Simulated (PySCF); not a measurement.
## Working out the ionisation energy of Al

Al [Ne] 3s2 3p1 (2P) → Al⁺ [Ne] 3s2 (1S). Computed with PySCF 2.14 in aug-cc-pV(T+d)Z, with no relativity, point nucleus. Frozen: [Ne]. Energies in hartree (1 hartree = 27.21139 eV):

```tsv
part	Al (lower)	Al⁺ (upper)
UHF	-241.879216	-241.673453
CCSD correlation	-0.051214	-0.039563
(T)	-0.001186	0.000000
```

Question: What does Hartree-Fock give?

Answer: (-241.673453) − (-241.879216) = 0.205763 hartree = 5.599 eV.

Question: What do CCSD and CCSD(T) give?

Answer: The CCSD correlation energies differ by 0.011651 hartree = 0.317 eV and the triples by 0.001186 hartree = 0.032 eV, so CCSD gives 5.916 eV and CCSD(T) 5.948 eV.

Measured between the centres of the two terms (NIST): 5.977 eV, so CCSD(T) (valence) is off by -0.029 eV.

What remains against the reference includes basis incompleteness, the frozen core and higher excitations.
